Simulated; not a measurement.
# CHAlO+ (quartet): correlated methods under varied settings

What do other methods and options give for CHAlO+ (quartet) at this geometry, and how long do they take?

Computed with an electronic-structure code, Gaussian basis. Level: the settings change from run to run.

23 further runs of the same task are left out: 8 that didn't finish, 15 set aside as unsound or not needed.

## 1. What is computed

The geometry is a PBE0/def2-TZVP stationary point (not a proven minimum) of the parent state, kept for this charge and spin.

4 atoms, charge 1, spin multiplicity 4.

Atoms are counted from 1 here; the program's logs count them from 0.

Bond lengths: C1–Al2 1.941 Å, Al2–O3 1.648 Å, O3–H4 0.948 Å. Angles: C1–Al2–O3 180.0°, Al2–O3–H4 180.0°.

## 2. HF/6-31G*

The input, in.yaml:

```yaml
crystal:
  periodic: [false, false, false]
  atoms:
    - {symbol: C, position_ang: [0.000000, 0.000000, -2.516875]}
    - {symbol: Al, position_ang: [0.000000, 0.000000, -0.575575]}
    - {symbol: O, position_ang: [0.000000, 0.000000, 1.072125]}
    - {symbol: H, position_ang: [0.000000, 0.000000, 2.020325]}
basis:
  gaussian: {orbitals: "6-31G*"}
total_charge: 1
magnetization: {spin_polarized: true, initial_magnetization: 3}
hamiltonian: {xc: hf}
accuracy: high
output: {forces: true, orbitals: {seedname: orbitals}}
```

Started as:

```console
> dft run in.yaml --threads 1 --pin off --events-out ev --progress --plain --max-ram 2393MiB
```

Log:

```text
Functional definition: HF
  name "HF"
  cite "Fock, Z. Phys. 61, 126 (1930) doi:10.1007/BF01340294"
  parent pbe
  exchange = exact_x
  correlation = 0
931 factors; integrals over basis functions are off by at most 3.4e-9 eV
mean field evaluation 1: about -9647.9505 eV, gradient 4.4e1 eV
mean field evaluation 2: about -9647.9882 eV, gradient 4.4e1 eV
mean field evaluation 4: about -9655.6497 eV, gradient 3.5e0 eV
mean field evaluation 8: about -9655.9681 eV, gradient 3.7e-1 eV
mean field evaluation 16: about -9655.9715 eV, gradient 1.6e-8 eV
mean field evaluation 32: about -9650.4101 eV, gradient 7.0e0 eV
mean field -9655.97149311 eV, -354.8504073192 hartree, gradient 8.2e-8 eV, S^2 3.752502; 0 other end points of the search recorded, 0 dependent functions left out
the calculation of the forces begins
reference -9655.97149311 eV, -354.8504073192 hartree; 15, 12 occupied and 36, 39 virtual orbitals, 931 factors
Total energy: -9655.97149311 eV, -354.8504073192 hartree
Atom 0 at     0.000000     0.000000    -2.516875 Å, force     0.000000     0.000000     1.889689 eV/Å
Atom 1 at     0.000000     0.000000    -0.575575 Å, force    -0.000000    -0.000000     0.593008 eV/Å
Atom 2 at     0.000000     0.000000     1.072125 Å, force     0.000000     0.000000    -2.241990 eV/Å
Atom 3 at     0.000000     0.000000     2.020325 Å, force     0.000000     0.000000    -0.240706 eV/Å
Dipole moment:    -0.000000     0.000000     0.017896 e Å
```

Wall time 1 s (1 thread of Arm Neoverse V2, shared host).

From the report: ⟨S²⟩ of the determinant 3.753 (pure quartet: 3.75).

## 3. BCCD(T) on ROHF/cc-pVDZ

The input, in.yaml:

```yaml
crystal:
  periodic: [false, false, false]
  atoms:
    - {symbol: C, position_ang: [0.000000, 0.000000, -2.516875]}
    - {symbol: Al, position_ang: [0.000000, 0.000000, -0.575575]}
    - {symbol: O, position_ang: [0.000000, 0.000000, 1.072125]}
    - {symbol: H, position_ang: [0.000000, 0.000000, 2.020325]}
basis:
  gaussian: {orbitals: cc-pVDZ}
total_charge: 1
magnetization: {spin_polarized: false, initial_magnetization: 3}
correlation: {method: bccd_t, electrons: outside_noble_gas}
scf: {lower_state_search: off}
```

Launched as before.

Log, cut to the lines that bear on the results:

```text
Functional definition: HF
  name "HF"
  cite "Fock, Z. Phys. 61, 126 (1930) doi:10.1007/BF01340294"
  parent pbe
[...]
486 factors; integrals over basis functions are off by at most 1.4e-3 eV
[...]
mean field -9656.53604261 eV, -354.8711541307 hartree, gradient 1.6e-6 eV, S^2 3.750000; 0 other end points of the search recorded, 0 dependent functions left out
7 core orbitals not correlated: weight in the atoms' cores, before any rotation towards them, 1.000 or more for the frozen orbitals, at most 0.000 for the correlated occupied ones
reference -9656.53604261 eV, -354.8711541307 hartree; 8, 5 occupied and 36, 39 virtual orbitals, 486 factors
second order -7.65611073 eV of doubles, -0.02823057 eV of singles
cycle   1  -7.95555815 eV  change   -2.7e-1 eV  update   8.2e-2
[...]
cycle  12  -8.24564850 eV  change   -2.7e-6 eV  update   7.8e-6
perturbative correction -0.22023206 eV, -0.0080933790 hartree
Total energy: -9665.00192317 eV, -355.1822695030 hartree
Checks for a lower state left out: stability, starts, cluster_reference, orbital_swaps, neighbouring_geometries, increment
```

Run time: 1.2 s. Hardware: 1 thread of Arm Neoverse V2, shared host.

From the report: correlation -8.4659 eV; largest double amplitude 0.04.

## 4. NEVPT4(SD)(5,5)/6-31G

in.yaml, as its differences from that of step 3:

```diff
@@ -8,6 +8,7 @@
 basis:
-  gaussian: {orbitals: cc-pVDZ}
+  gaussian: {orbitals: 6-31G}
 total_charge: 1
 magnetization: {spin_polarized: false, initial_magnetization: 3}
-correlation: {method: bccd_t, electrons: outside_noble_gas}
+correlation: {method: fic_nevpt4_sd, electrons: valence, active_space: {window: {electrons: 5, orbitals: 5}}}
+accuracy: high
 scf: {lower_state_search: off}
```

Same command.

Log, cut to the lines that bear on the results:

```text
Functional definition: HF
  name "HF"
  cite "Fock, Z. Phys. 61, 126 (1930) doi:10.1007/BF01340294"
  parent pbe
[...]
691 factors; integrals over basis functions are off by at most 3.5e-9 eV
[...]
mean field -9654.81626440 eV, -354.8079534470 hartree, gradient 1.7e-8 eV, S^2 3.750000; 0 other end points of the search recorded, 0 dependent functions left out
reference -9654.81626440 eV, -354.8079534470 hartree; 15, 12 occupied and 18, 21 virtual orbitals, 691 factors
state -9655.20630021 eV, -354.8222869990 hartree
state -9655.20630021 eV, -354.8222869990 hartree; corrected -9659.91719345 eV, -354.9954091321 hartree
Total energy: -9659.91719345 eV, -354.9954091321 hartree
Checks for a lower state left out: stability, starts, cluster_reference, orbital_swaps, neighbouring_geometries, increment
```

Wall time 1.1 s (1 thread of Arm Neoverse V2, shared host).

From the report: 17 determinants; active occupations 1.99, 1.00, 1.00, 1.00, 0.01.

## 5. MRCISD+Q(7,5)/6-31G

in.yaml, as its differences from that of step 4:

```diff
@@ -11,4 +11,3 @@
 magnetization: {spin_polarized: false, initial_magnetization: 3}
-correlation: {method: fic_nevpt4_sd, electrons: valence, active_space: {window: {electrons: 5, orbitals: 5}}}
-accuracy: high
-scf: {lower_state_search: off}
+hamiltonian: {pseudopotentials: {relativity: scalar}}
+correlation: {method: fic_mrcisd_q, electrons: outside_noble_gas, active_space: {window: {electrons: 7, orbitals: 5}}}
```

Same command.

Log, cut to the lines that bear on the results:

```text
Functional definition: HF
  name "HF"
  cite "Fock, Z. Phys. 61, 126 (1930) doi:10.1007/BF01340294"
  parent pbe
[...]
372 factors; integrals over basis functions are off by at most 2.8e-4 eV
[...]
mean field -9667.29475331 eV, -355.2665294565 hartree, gradient 8.4e-6 eV, S^2 3.750000; 0 other end points of the search recorded, 0 dependent functions left out
reference -9667.29475331 eV, -355.2665294565 hartree; 15, 12 occupied and 18, 21 virtual orbitals, 372 factors
state -9667.29481995 eV, -355.2665319052 hartree
contracted CI cycle   1: correlation 0.00000000 eV, 0.0000000000 hartree, residual 2.01e1 eV
contracted CI cycle   2: correlation -4.53703474 eV, -0.1667329512 hartree, residual 3.72e0 eV
contracted CI cycle   3: correlation -4.78475617 eV, -0.1758365461 hartree, residual 1.20e0 eV
contracted CI cycle   4: correlation -4.80917400 eV, -0.1767338847 hartree, residual 3.62e-1 eV
contracted CI cycle   5: correlation -4.81189067 eV, -0.1768337203 hartree, residual 1.07e-1 eV
contracted CI cycle   6: correlation -4.81208330 eV, -0.1768407996 hartree, residual 4.31e-2 eV
contracted CI cycle   7: correlation -4.81211377 eV, -0.1768419192 hartree, residual 1.48e-2 eV
contracted CI cycle   8: correlation -4.81211765 eV, -0.1768420617 hartree, residual 4.95e-3 eV
contracted CI cycle   9: correlation -4.81211807 eV, -0.1768420773 hartree, residual 2.04e-3 eV
contracted CI cycle  10: correlation -4.81211814 eV, -0.1768420799 hartree, residual 6.77e-4 eV
state -9667.29481995 eV, -355.2665319052 hartree; corrected -9672.48206771 eV, -355.4571597444 hartree
WARN: 2 active orbitals are nearly empty or full. The corrections depend on them more than the energy does, and are more stable in an active space without them
Total energy: -9672.48206771 eV, -355.4571597444 hartree
Relativity: scalar
```

It took 1.7 s on 1 thread of Arm Neoverse V2, shared host.

From the report: 6 determinants; active occupations 2.00, 2.00, 1.00, 1.00, 1.00. The report marks this result as in doubt.

## 6. HF/STO-3G

The input, in.yaml:

```yaml
crystal:
  periodic: [false, false, false]
  atoms:
    - {symbol: C, position_ang: [0.000000, 0.000000, -2.516875]}
    - {symbol: Al, position_ang: [0.000000, 0.000000, -0.575575]}
    - {symbol: O, position_ang: [0.000000, 0.000000, 1.072125]}
    - {symbol: H, position_ang: [0.000000, 0.000000, 2.020325]}
basis:
  gaussian: {orbitals: STO-3G}
total_charge: 1
magnetization: {spin_polarized: false, initial_magnetization: 3}
hamiltonian: {xc: hf}
output: {forces: true, orbitals: {seedname: orbitals}}
```

Same command.

Log, cut to the lines that bear on the results:

```text
Functional definition: HF
  name "HF"
  cite "Fock, Z. Phys. 61, 126 (1930) doi:10.1007/BF01340294"
  parent pbe
[...]
241 factors; integrals over basis functions are off by at most 5.2e-5 eV
[...]
mean field -9538.58835804 eV, -350.5366566706 hartree, gradient 8.5e-6 eV, S^2 3.750000; 0 other end points of the search recorded, 0 dependent functions left out
[...]
reference -9538.58835804 eV, -350.5366566706 hartree; 15, 12 occupied and 5, 8 virtual orbitals, 241 factors
Total energy: -9538.58835804 eV, -350.5366566706 hartree
Atom 0 at     0.000000     0.000000    -2.516875 Å, force    -0.000000    -0.000000     2.646535 eV/Å
Atom 1 at     0.000000     0.000000    -0.575575 Å, force     0.000000    -0.000000     3.329995 eV/Å
Atom 2 at     0.000000     0.000000     1.072125 Å, force    -0.000000    -0.000000    -6.927903 eV/Å
Atom 3 at     0.000000     0.000000     2.020325 Å, force     0.000000    -0.000000     0.951374 eV/Å
Dipole moment:     0.000000    -0.000000    -0.017052 e Å
```

Wall time 0.12 s (1 thread of Arm Neoverse V2, shared host).

## 7. CCSD(T) on UHF/cc-pVDZ

The input, in.yaml:

```yaml
crystal:
  periodic: [false, false, false]
  atoms:
    - {symbol: C, position_ang: [0.000000, 0.000000, -2.516875]}
    - {symbol: Al, position_ang: [0.000000, 0.000000, -0.575575]}
    - {symbol: O, position_ang: [0.000000, 0.000000, 1.072125]}
    - {symbol: H, position_ang: [0.000000, 0.000000, 2.020325]}
basis:
  gaussian: {orbitals: cc-pVDZ}
total_charge: 1
magnetization: {spin_polarized: true, initial_magnetization: 3}
correlation: {method: ccsd_t, electrons: outside_noble_gas, diis_vectors: 2}
scf: {lower_state_search: off}
output: {forces: true}
```

Launched as before.

Log, cut to the lines that bear on the results:

```text
Functional definition: HF
  name "HF"
  cite "Fock, Z. Phys. 61, 126 (1930) doi:10.1007/BF01340294"
  parent pbe
[...]
486 factors; integrals over basis functions are off by at most 1.4e-3 eV
[...]
mean field -9656.57541531 eV, -354.8726010508 hartree, gradient 2.4e-6 eV, S^2 3.752612; 0 other end points of the search recorded, 0 dependent functions left out
7 core orbitals not correlated: weight in the atoms' cores, before any rotation towards them, 1.000 or more for the frozen orbitals, at most 0.000 for the correlated occupied ones
reference -9656.57541531 eV, -354.8726010508 hartree; 8, 5 occupied and 36, 39 virtual orbitals, 486 factors
second order -7.64036086 eV of doubles, -0.00000000 eV of singles
cycle   1  -7.89908391 eV  change   -2.6e-1 eV  update   8.2e-2
[...]
cycle  16  -8.23000601 eV  change   -4.1e-7 eV  update   2.2e-6
perturbative correction -0.19475489 eV, -0.0071571102 hartree
[...]
Total energy: -9665.00017621 eV, -355.1822053033 hartree
Atom 0 at     0.000000     0.000000    -2.516875 Å, force    -0.000000     0.000000     1.071007 eV/Å
Atom 1 at     0.000000     0.000000    -0.575575 Å, force    -0.000000     0.000000    -0.285585 eV/Å
Atom 2 at     0.000000     0.000000     1.072125 Å, force    -0.000000    -0.000000    -1.509780 eV/Å
Atom 3 at     0.000000     0.000000     2.020325 Å, force    -0.000000    -0.000000     0.724359 eV/Å
Dipole moment:    -0.000000    -0.000000     0.021177 e Å
Checks for a lower state left out: starts, cluster_reference, orbital_swaps, neighbouring_geometries, increment
```

It took 3.9 s on 1 thread of Arm Neoverse V2, shared host.

From the report: ⟨S²⟩ of the determinant 3.753 (pure quartet: 3.75); correlation -8.4248 eV; T1 0.023; largest double amplitude 0.04.

## 8. CASSCF(3,9)/6-31G

The input, in.yaml:

```yaml
crystal:
  periodic: [false, false, false]
  atoms:
    - {symbol: C, position_ang: [0.000000, 0.000000, -2.516875]}
    - {symbol: Al, position_ang: [0.000000, 0.000000, -0.575575]}
    - {symbol: O, position_ang: [0.000000, 0.000000, 1.072125]}
    - {symbol: H, position_ang: [0.000000, 0.000000, 2.020325]}
basis:
  gaussian: {orbitals: 6-31G, fitting: {mean_field: def2-universal-jkfit}}
total_charge: 1
magnetization: {spin_polarized: false, initial_magnetization: 3}
correlation: {active_space: {window: {electrons: 3, orbitals: 9}}}
scf: {lower_state_search: off}
```

Launched as before.

Log:

```text
Functional definition: HF
  name "HF"
  cite "Fock, Z. Phys. 61, 126 (1930) doi:10.1007/BF01340294"
  parent pbe
  exchange = exact_x
  correlation = 0
these checks for a lower state are left out or cut short: stability, starts, cluster_reference, orbital_swaps, neighbouring_geometries, increment
298 factors; integrals over basis functions are off by at most 1.7e-2 eV
mean field evaluation 1: about -9646.2473 eV, gradient 6.1e1 eV
mean field evaluation 2: about -9602.0162 eV, gradient 1.0e2 eV
mean field evaluation 4: about -9653.5979 eV, gradient 1.8e1 eV
mean field evaluation 8: about -9654.8149 eV, gradient 1.6e-1 eV
mean field -9654.81510561 eV, -354.8079108623 hartree, gradient 2.0e-6 eV, S^2 3.750000; 0 other end points of the search recorded, 0 dependent functions left out
reference -9654.81510561 eV, -354.8079108623 hartree; 15, 12 occupied and 18, 21 virtual orbitals, 298 factors
state -9655.14770989 eV, -354.8201338444 hartree
Total energy: -9655.14770989 eV, -354.8201338444 hartree
Checks for a lower state left out: stability, starts, cluster_reference, orbital_swaps, neighbouring_geometries, increment
```

It took 0.51 s on 1 thread of Arm Neoverse V2, shared host.

From the report: 84 determinants; active occupations 0.99, 0.99, 0.99, 0.01, 0.01, 0.01, 0.00, 0.00, 0.00.

## 9. MRCISD+Q(relaxed)(3,7)/STO-3G

The input, in.yaml:

```yaml
crystal:
  periodic: [false, false, false]
  atoms:
    - {symbol: C, position_ang: [0.000000, 0.000000, -2.516875]}
    - {symbol: Al, position_ang: [0.000000, 0.000000, -0.575575]}
    - {symbol: O, position_ang: [0.000000, 0.000000, 1.072125]}
    - {symbol: H, position_ang: [0.000000, 0.000000, 2.020325]}
basis:
  gaussian: {orbitals: STO-3G, fitting: {mean_field: def2-universal-jkfit}}
total_charge: 1
magnetization: {spin_polarized: false, initial_magnetization: 3}
correlation: {method: fic_mrcisd_q_relaxed, electrons: outside_noble_gas, active_space: {window: {electrons: 3, orbitals: 7}, states: [{multiplicity: 4, weights: [1, 1]}], root: 0}}
```

Same command.

Log, cut to the lines that bear on the results:

```text
Functional definition: HF
  name "HF"
  cite "Fock, Z. Phys. 61, 126 (1930) doi:10.1007/BF01340294"
  parent pbe
[...]
298 factors; integrals over basis functions are off by at most 7.0e-3 eV
[...]
mean field -9538.59989899 eV, -350.5370807925 hartree, gradient 2.6e-6 eV, S^2 3.750000; 0 other end points of the search recorded, 0 dependent functions left out
reference -9538.59989899 eV, -350.5370807925 hartree; 15, 12 occupied and 5, 8 virtual orbitals, 298 factors
state -9538.43890066 eV, -350.5311642131 hartree
state -9533.36951228 eV, -350.3448676263 hartree
contracted CI cycle   1: correlation 0.00000000 eV, 0.0000000000 hartree, residual 1.07e1 eV
contracted CI cycle   2: correlation -2.19094948 eV, -0.0805159083 hartree, residual 3.07e0 eV
contracted CI cycle   3: correlation -2.49806344 eV, -0.0918021381 hartree, residual 1.21e0 eV
[...]
contracted CI cycle   6: correlation -2.81755834 eV, -0.1035433591 hartree, residual 1.79e-1 eV
contracted CI cycle   7: correlation -2.81894797 eV, -0.1035944270 hartree, residual 1.02e-1 eV
contracted CI cycle   8: correlation -2.81925389 eV, -0.1036056697 hartree, residual 3.72e-2 eV
contracted CI cycle   9: correlation -2.81929569 eV, -0.1036072055 hartree, residual 1.75e-2 eV
contracted CI cycle  10: correlation -2.81930360 eV, -0.1036074964 hartree, residual 6.76e-3 eV
contracted CI cycle  11: correlation -2.81930499 eV, -0.1036075473 hartree, residual 2.95e-3 eV
contracted CI cycle  12: correlation -2.81930528 eV, -0.1036075579 hartree, residual 1.28e-3 eV
contracted CI cycle  13: correlation -2.81930535 eV, -0.1036075608 hartree, residual 8.55e-4 eV
contracted CI cycle  14: correlation -2.81930539 eV, -0.1036075621 hartree, residual 5.43e-4 eV
state -9533.36951228 eV, -350.3448676263 hartree; corrected -9536.63891414 eV, -350.4650159285 hartree
Total energy: -9541.20644641 eV, -350.6328696436 hartree
```

It took 1.2 s on 1 thread of Arm Neoverse V2, shared host.

From the report: 12 determinants; active occupations (of the averaged states) 1.00, 1.00, 0.50, 0.50, 0.00, 0.00, 0.00.

## 10. CISD/cc-pVDZ

The input, in.yaml:

```yaml
crystal:
  periodic: [false, false, false]
  atoms:
    - {symbol: C, position_ang: [0.000000, 0.000000, -2.516875]}
    - {symbol: Al, position_ang: [0.000000, 0.000000, -0.575575]}
    - {symbol: O, position_ang: [0.000000, 0.000000, 1.072125]}
    - {symbol: H, position_ang: [0.000000, 0.000000, 2.020325]}
basis:
  gaussian: {orbitals: cc-pVDZ, fitting: {mean_field: def2-universal-jkfit}}
total_charge: 1
magnetization: {spin_polarized: false, initial_magnetization: 3}
correlation: {active_space: {ras: {orbitals: [5, 3, 36], electrons: 13, max_holes: 2, max_particles: 2}, fixed_orbitals: true}}
output: {forces: true}
```

The command is unchanged.

Log, cut to the lines that bear on the results:

```text
Functional definition: HF
  name "HF"
  cite "Fock, Z. Phys. 61, 126 (1930) doi:10.1007/BF01340294"
  parent pbe
[...]
298 factors; integrals over basis functions are off by at most 1.8e-1 eV
[...]
mean field -9656.53455941 eV, -354.8710996243 hartree, gradient 1.6e-6 eV, S^2 3.750000; 0 other end points of the search recorded, 0 dependent functions left out
reference -9656.53455941 eV, -354.8710996243 hartree; 15, 12 occupied and 36, 39 virtual orbitals, 298 factors
state -9664.16762105 eV, -355.1516094657 hartree
[...]
Total energy: -9664.16762105 eV, -355.1516094657 hartree
Atom 0 at     0.000000     0.000000    -2.516875 Å, force    -0.000000    -0.000000     1.335517 eV/Å
Atom 1 at     0.000000     0.000000    -0.575575 Å, force     0.000000     0.000000    -0.219270 eV/Å
Atom 2 at     0.000000     0.000000     1.072125 Å, force     0.000000     0.000000    -1.538377 eV/Å
Atom 3 at     0.000000     0.000000     2.020325 Å, force    -0.000000    -0.000000     0.422129 eV/Å
Dipole moment:    -0.000000     0.000000     0.008971 e Å
```

Wall time 38 s (1 thread of Arm Neoverse V2, shared host).

From the report: 109,168 determinants.

## 11. All runs side by side

Where basis and cores are those of an earlier UCCSDT(Q)/cc-pVDZ run (-9665.0511 eV), and the state is the same kind, the miss against it is given. † marks a result that the program doubts.

```
                                                    level         correlated  functions  energy (eV)  from UCCSDT(Q) (meV)    time
                                                HF/6-31G*                            51   -9655.9715                           1 s
                                  BCCD(T) on ROHF/cc-pVDZ  outside noble gas         51   -9665.0019                  49.2   1.2 s
                                    NEVPT4(SD)(5,5)/6-31G            valence         33   -9659.9172                         1.1 s
                   MRCISD+Q(7,5)/6-31G (relativity set) †  outside noble gas         33   -9672.4821                         1.7 s
                                                HF/STO-3G                            20   -9538.5884                        0.12 s
                                   CCSD(T) on UHF/cc-pVDZ  outside noble gas         51   -9665.0002                  51.0   3.9 s
                                        CASSCF(3,9)/6-31G                            33   -9655.1477                        0.51 s
MRCISD+Q(relaxed)(3,7)/STO-3G (lowest root of an average)  outside noble gas         20   -9541.2064                         1.2 s
                                             CISD/cc-pVDZ  outside noble gas         51   -9664.1676                 883.5    38 s
```

## 12. Results

```
quantity               value
    runs                   9
quickest   HF/STO-3G, 0.12 s
 slowest  CISD/cc-pVDZ, 38 s
```

What this shows: Total energies in different bases, with other cores or another treatment of relativity can't be set against each other. CISD/cc-pVDZ took 317 times as long as HF/STO-3G; the jobs differ in more than the method. Among the correlated runs with a miss given, it spans +49 to +884 meV.
